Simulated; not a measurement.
**C2H3F3O: Born-Oppenheimer dynamics**

What does C2H3F3O do in its first 25 fs with a Langevin thermostat, with the temperature set to 700 K?

Computed with an electronic-structure code, Gaussian basis. Level: BLYP/def2-SVP.

**1. The relaxed structure**

The geometry comes from an earlier relaxation with PBE0-D4 in a triple-zeta def2 set; it is a stationary point, not always the lowest conformer.

9 atoms, charge 0, spin multiplicity 1.

Atoms are counted from 1 here; the program's logs count them from 0.

Bond lengths: O1–C2 1.394 Å, O1–H7 0.962 Å, C2–C3 1.515 Å, C2–H8 1.091 Å, C2–H9 1.097 Å, C3–F4 1.332 Å, C3–F5 1.345 Å, C3–F6 1.338 Å. Angles: C2–O1–H7 108.8°, O1–C2–C3 112.2°, O1–C2–H8 107.8°, O1–C2–H9 113.2°, C3–C2–H8 107.8°, C3–C2–H9 107.1°, H8–C2–H9 108.5°, C2–C3–F4 112.6°, C2–C3–F5 110.7°, C2–C3–F6 110.5°, F4–C3–F5 107.3°, F4–C3–F6 107.9°, F5–C3–F6 107.6°.

**2. The run**

File in.yaml:

```yaml
crystal:
  periodic: [false, false, false]
  atoms:
    - {symbol: O, position_ang: [0.267255, -1.505986, -0.521930]}
    - {symbol: C, position_ang: [0.133572, -0.525941, 0.461052]}
    - {symbol: C, position_ang: [-0.345809, 0.793862, -0.107351]}
    - {symbol: F, position_ang: [-1.549425, 0.702624, -0.670528]}
    - {symbol: F, position_ang: [0.503048, 1.241077, -1.049589]}
    - {symbol: F, position_ang: [-0.409727, 1.722414, 0.853453]}
    - {symbol: H, position_ang: [0.947456, -1.231219, -1.143696]}
    - {symbol: H, position_ang: [-0.613281, -0.871763, 1.177073]}
    - {symbol: H, position_ang: [1.066901, -0.325078, 1.001515]}
basis:
  gaussian: {orbitals: def2-SVP}
hamiltonian: {xc: {name: BLYP}}
md: {timestep: 0.5 fs, n_steps: 50, ensemble: nvt_langevin, temperature: 700, initial_velocities: maxwell_boltzmann, friction: 0.01, seed: 700}
```

Launch:

```
$ dft run in.yaml --threads 4 --pin off --events-out ev --progress --plain --max-ram 10444MiB
```

Output:

```text
Functional definition: BLYP
  name "BLYP"
  cite "Becke, Phys. Rev. A 38, 3098 (1988) doi:10.1103/PhysRevA.38.3098"
  cite "Lee, Yang & Parr, Phys. Rev. B 37, 785 (1988) doi:10.1103/PhysRevB.37.785"
  parameter beta = 0.0042
  parameter a = 0.04918
  parameter b = 0.132
  parameter c = 0.2533
  parameter d = 0.349
  exchange = b88_x(beta = beta)
  correlation = lyp_c(a = a, b = b, c = c, d = d)
1077 factors; their error is unknown
mean field evaluation 1: about -12302.4862 eV, gradient 6.1e1 eV
mean field evaluation 2: about -12291.3678 eV, gradient 1.0e2 eV
mean field evaluation 4: about -12309.0712 eV, gradient 4.1e0 eV
mean field evaluation 8: about -12309.1019 eV, gradient 1.4e-1 eV
mean field evaluation 16: about -12309.0327 eV, gradient 2.6e-4 eV
mean field -12309.03273020 eV, -452.3486094728 hartree, gradient 5.4e-5 eV, S^2 0.000000; 0 other end points of the search recorded, 0 dependent functions left out
the calculation of the forces begins
reference -12309.03295309 eV, -452.3486176639 hartree; 25, 25 occupied and 74, 74 virtual orbitals, 1077 factors
md step     0: t =     0.00 fs  T =   622.2 K  F+E_penalty+E_count = -12309.03273020 eV  E_kin = 0.723856 eV  (28 SCF iters)
these checks for a lower state are left out or cut short: starts, cluster_reference, orbital_swaps, neighbouring_geometries, increment
1077 factors; their error is unknown
mean field -12309.03755474 eV, -452.3487867713 hartree, gradient 1.5e-5 eV, S^2 0.000000; 0 other end points of the search recorded, 0 dependent functions left out
the calculation of the forces begins
reference -12309.03777759 eV, -452.3487949608 hartree; 25, 25 occupied and 74, 74 virtual orbitals, 1077 factors
md step     1: t =     0.50 fs  T =   644.2 K  F+E_penalty+E_count = -12309.03755474 eV  E_kin = 0.749406 eV  (30 SCF iters)
these checks for a lower state are left out or cut short: starts, cluster_reference, orbital_swaps, neighbouring_geometries, increment
1077 factors; their error is unknown
mean field evaluation 32: about -12309.0245 eV, gradient 1.5e-5 eV
mean field -12309.02453550 eV, -452.3483083230 hartree, gradient 1.5e-5 eV, S^2 0.000000; 0 other end points of the search recorded, 0 dependent functions left out
the calculation of the forces begins
reference -12309.02475854 eV, -452.3483165198 hartree; 25, 25 occupied and 74, 74 virtual orbitals, 1077 factors
md step     2: t =     1.00 fs  T =   604.7 K  F+E_penalty+E_count = -12309.02453550 eV  E_kin = 0.703465 eV  (30 SCF iters)
[... from here on, the SCF cycles and remarks between the steps are left out ...]
md step     3: t =     1.50 fs  T =   625.4 K  F+E_penalty+E_count = -12309.00156783 eV  E_kin = 0.727605 eV  (30 SCF iters)
md step     4: t =     2.00 fs  T =   631.9 K  F+E_penalty+E_count = -12308.97050509 eV  E_kin = 0.735087 eV  (30 SCF iters)
md step     5: t =     2.50 fs  T =   574.9 K  F+E_penalty+E_count = -12308.93556448 eV  E_kin = 0.668767 eV  (31 SCF iters)
md step     6: t =     3.00 fs  T =   544.0 K  F+E_penalty+E_count = -12308.90470594 eV  E_kin = 0.632838 eV  (31 SCF iters)
md step     7: t =     3.50 fs  T =   509.5 K  F+E_penalty+E_count = -12308.87441417 eV  E_kin = 0.592722 eV  (32 SCF iters)
md step     8: t =     4.00 fs  T =   501.2 K  F+E_penalty+E_count = -12308.84309802 eV  E_kin = 0.583032 eV  (32 SCF iters)
md step     9: t =     4.50 fs  T =   484.2 K  F+E_penalty+E_count = -12308.80966439 eV  E_kin = 0.563238 eV  (31 SCF iters)
md step    10: t =     5.00 fs  T =   470.7 K  F+E_penalty+E_count = -12308.77150070 eV  E_kin = 0.547580 eV  (32 SCF iters)
md step    11: t =     5.50 fs  T =   437.5 K  F+E_penalty+E_count = -12308.73017621 eV  E_kin = 0.509017 eV  (31 SCF iters)
md step    12: t =     6.00 fs  T =   370.1 K  F+E_penalty+E_count = -12308.69095088 eV  E_kin = 0.430547 eV  (31 SCF iters)
md step    13: t =     6.50 fs  T =   362.0 K  F+E_penalty+E_count = -12308.65456307 eV  E_kin = 0.421146 eV  (32 SCF iters)
md step    14: t =     7.00 fs  T =   329.5 K  F+E_penalty+E_count = -12308.62057898 eV  E_kin = 0.383368 eV  (32 SCF iters)
md step    15: t =     7.50 fs  T =   309.5 K  F+E_penalty+E_count = -12308.59525483 eV  E_kin = 0.360023 eV  (32 SCF iters)
md step    16: t =     8.00 fs  T =   314.9 K  F+E_penalty+E_count = -12308.58505668 eV  E_kin = 0.366297 eV  (31 SCF iters)
md step    17: t =     8.50 fs  T =   319.5 K  F+E_penalty+E_count = -12308.59189112 eV  E_kin = 0.371692 eV  (32 SCF iters)
md step    18: t =     9.00 fs  T =   338.0 K  F+E_penalty+E_count = -12308.61125512 eV  E_kin = 0.393244 eV  (30 SCF iters)
md step    19: t =     9.50 fs  T =   375.2 K  F+E_penalty+E_count = -12308.63526309 eV  E_kin = 0.436432 eV  (32 SCF iters)
md step    20: t =    10.00 fs  T =   378.6 K  F+E_penalty+E_count = -12308.65308993 eV  E_kin = 0.440422 eV  (32 SCF iters)
md step    21: t =    10.50 fs  T =   389.7 K  F+E_penalty+E_count = -12308.65970773 eV  E_kin = 0.453347 eV  (31 SCF iters)
md step    22: t =    11.00 fs  T =   391.8 K  F+E_penalty+E_count = -12308.65581757 eV  E_kin = 0.455833 eV  (31 SCF iters)
md step    23: t =    11.50 fs  T =   407.2 K  F+E_penalty+E_count = -12308.64615205 eV  E_kin = 0.473686 eV  (31 SCF iters)
md step    24: t =    12.00 fs  T =   433.6 K  F+E_penalty+E_count = -12308.63403473 eV  E_kin = 0.504374 eV  (30 SCF iters)
md step    25: t =    12.50 fs  T =   384.7 K  F+E_penalty+E_count = -12308.63018643 eV  E_kin = 0.447582 eV  (31 SCF iters)
md step    26: t =    13.00 fs  T =   400.8 K  F+E_penalty+E_count = -12308.63944804 eV  E_kin = 0.466216 eV  (31 SCF iters)
md step    27: t =    13.50 fs  T =   396.9 K  F+E_penalty+E_count = -12308.65227511 eV  E_kin = 0.461705 eV  (30 SCF iters)
md step    28: t =    14.00 fs  T =   400.7 K  F+E_penalty+E_count = -12308.65979056 eV  E_kin = 0.466199 eV  (31 SCF iters)
md step    29: t =    14.50 fs  T =   425.6 K  F+E_penalty+E_count = -12308.65626261 eV  E_kin = 0.495063 eV  (31 SCF iters)
md step    30: t =    15.00 fs  T =   398.6 K  F+E_penalty+E_count = -12308.63735606 eV  E_kin = 0.463710 eV  (30 SCF iters)
md step    31: t =    15.50 fs  T =   383.6 K  F+E_penalty+E_count = -12308.60584013 eV  E_kin = 0.446314 eV  (32 SCF iters)
md step    32: t =    16.00 fs  T =   349.1 K  F+E_penalty+E_count = -12308.56713352 eV  E_kin = 0.406113 eV  (32 SCF iters)
md step    33: t =    16.50 fs  T =   300.2 K  F+E_penalty+E_count = -12308.52579934 eV  E_kin = 0.349270 eV  (32 SCF iters)
md step    34: t =    17.00 fs  T =   257.4 K  F+E_penalty+E_count = -12308.48706693 eV  E_kin = 0.299486 eV  (32 SCF iters)
md step    35: t =    17.50 fs  T =   249.0 K  F+E_penalty+E_count = -12308.45545434 eV  E_kin = 0.289633 eV  (32 SCF iters)
md step    36: t =    18.00 fs  T =   246.6 K  F+E_penalty+E_count = -12308.43611454 eV  E_kin = 0.286896 eV  (32 SCF iters)
md step    37: t =    18.50 fs  T =   242.7 K  F+E_penalty+E_count = -12308.43185572 eV  E_kin = 0.282354 eV  (32 SCF iters)
md step    38: t =    19.00 fs  T =   245.4 K  F+E_penalty+E_count = -12308.43912247 eV  E_kin = 0.285501 eV  (30 SCF iters)
md step    39: t =    19.50 fs  T =   239.9 K  F+E_penalty+E_count = -12308.45381328 eV  E_kin = 0.279099 eV  (32 SCF iters)
md step    40: t =    20.00 fs  T =   278.1 K  F+E_penalty+E_count = -12308.47763244 eV  E_kin = 0.323552 eV  (32 SCF iters)
md step    41: t =    20.50 fs  T =   332.5 K  F+E_penalty+E_count = -12308.51034460 eV  E_kin = 0.386756 eV  (32 SCF iters)
md step    42: t =    21.00 fs  T =   384.7 K  F+E_penalty+E_count = -12308.54598068 eV  E_kin = 0.447573 eV  (31 SCF iters)
md step    43: t =    21.50 fs  T =   420.0 K  F+E_penalty+E_count = -12308.57691410 eV  E_kin = 0.488609 eV  (32 SCF iters)
md step    44: t =    22.00 fs  T =   432.9 K  F+E_penalty+E_count = -12308.59655567 eV  E_kin = 0.503655 eV  (31 SCF iters)
md step    45: t =    22.50 fs  T =   386.9 K  F+E_penalty+E_count = -12308.60261603 eV  E_kin = 0.450134 eV  (31 SCF iters)
md step    46: t =    23.00 fs  T =   384.3 K  F+E_penalty+E_count = -12308.60403374 eV  E_kin = 0.447085 eV  (31 SCF iters)
md step    47: t =    23.50 fs  T =   393.3 K  F+E_penalty+E_count = -12308.61743896 eV  E_kin = 0.457498 eV  (31 SCF iters)
md step    48: t =    24.00 fs  T =   406.1 K  F+E_penalty+E_count = -12308.65334950 eV  E_kin = 0.472485 eV  (31 SCF iters)
md step    49: t =    24.50 fs  T =   461.4 K  F+E_penalty+E_count = -12308.70493793 eV  E_kin = 0.536734 eV  (32 SCF iters)
these checks for a lower state are left out or cut short: starts, cluster_reference, orbital_swaps, neighbouring_geometries, increment
1077 factors; their error is unknown
mean field -12308.75897231 eV, -452.3385490561 hartree, gradient 1.7e-5 eV, S^2 0.000000; 0 other end points of the search recorded, 0 dependent functions left out
the calculation of the forces begins
reference -12308.75920035 eV, -452.3385574361 hartree; 25, 25 occupied and 74, 74 virtual orbitals, 1077 factors
1077 factors; their error is unknown
mean field evaluation 416: about -12308.3982 eV, gradient 1.5e1 eV
mean field -12308.75897231 eV, -452.3385490561 hartree, gradient 2.1e-5 eV, S^2 0.000000; 1 other end points of the search recorded, 0 dependent functions left out
the calculation of the forces begins
reference -12308.75920035 eV, -452.3385574361 hartree; 25, 25 occupied and 74, 74 virtual orbitals, 1077 factors
md step    50: t =    25.00 fs  T =   477.4 K  F+E_penalty+E_count = -12308.75897231 eV  E_kin = 0.555404 eV  (30 SCF iters)
Total energy: -12308.75920035 eV, -452.3385574361 hartree
Atom 0 at     0.197906    -1.452906    -0.547880 Å, force     0.458436     0.614516    -1.149901 eV/Å
Atom 1 at     0.105774    -0.486718     0.472564 Å, force     0.769975     0.367607    -0.582709 eV/Å
Atom 2 at    -0.363696     0.872168    -0.091835 Å, force     0.287939    -2.751435    -1.020256 eV/Å
Atom 3 at    -1.618202     0.686251    -0.653063 Å, force     0.810657     0.663149     0.041479 eV/Å
Atom 4 at     0.540010     1.183688    -1.106976 Å, force    -0.725068     0.864790     0.308870 eV/Å
Atom 5 at    -0.442871     1.781245     0.843915 Å, force     0.137689     1.487294     0.459645 eV/Å
Atom 6 at     0.551531    -0.938915    -1.332018 Å, force    -0.148669    -0.829429     0.624479 eV/Å
Atom 7 at    -0.728362    -0.757244     1.069416 Å, force    -0.966163    -0.715449     1.537696 eV/Å
Atom 8 at     1.066248    -0.406487     1.075419 Å, force    -0.624796     0.298957    -0.219303 eV/Å
Dipole moment:     0.165940     0.103048     0.126387 e Å
```

It took 16 s on 4 threads of AMD EPYC 9R45, shared host.

**3. Frames and traces**

One row in 4; energies are counted from the first frame:

```tsv
time (fs)	T (K)	potential (meV)	C2–H8 (Å)
0.0	622	0.0	1.091
2.0	632	62.2	1.074
4.0	501	189.6	1.109
6.0	370	341.8	1.163
8.0	315	447.7	1.169
10.0	379	379.6	1.105
12.0	434	398.7	1.045
14.0	401	372.9	1.078
16.0	349	465.6	1.160
18.0	247	596.6	1.196
20.0	278	555.1	1.158
22.0	433	436.2	1.069
24.0	406	379.4	1.036
```

Positions (Å) and forces (eV/Å) at 25.0 fs:

```xyz
9

O     0.198   -1.453   -0.548    0.458    0.615   -1.150
C     0.106   -0.487    0.473    0.770    0.368   -0.583
C    -0.364    0.872   -0.092    0.288   -2.751   -1.020
F    -1.618    0.686   -0.653    0.811    0.663    0.041
F     0.540    1.184   -1.107   -0.725    0.865    0.309
F    -0.443    1.781    0.844    0.138    1.487    0.460
H     0.552   -0.939   -1.332   -0.149   -0.829    0.624
H    -0.728   -0.757    1.069   -0.966   -0.715    1.538
H     1.066   -0.406    1.075   -0.625    0.299   -0.219
```

**4. Outcome**

| quantity | value |
| --- | --- |
| length | 50 steps of 0.5 fs |
| temperature, first and last frame | 622, 477 K |
| temperature, second half | mean 357 K, from 240 to 477 K |
| swing of the potential | 606 meV |
| range of C2–H8 | 1.033 to 1.196 Å |

What this shows: From 622 K at the start the temperature swings between 240 and 644 K: with 9 atoms it has no steady value yet; starting near a minimum, about half of the kinetic energy flows into the potential. The first value differs from the one set because the log counts other degrees of freedom than the draw of velocities did. C2–H8 swings most, by 0.16 Å; no bond breaks. A run of 25 fs gives no averages.
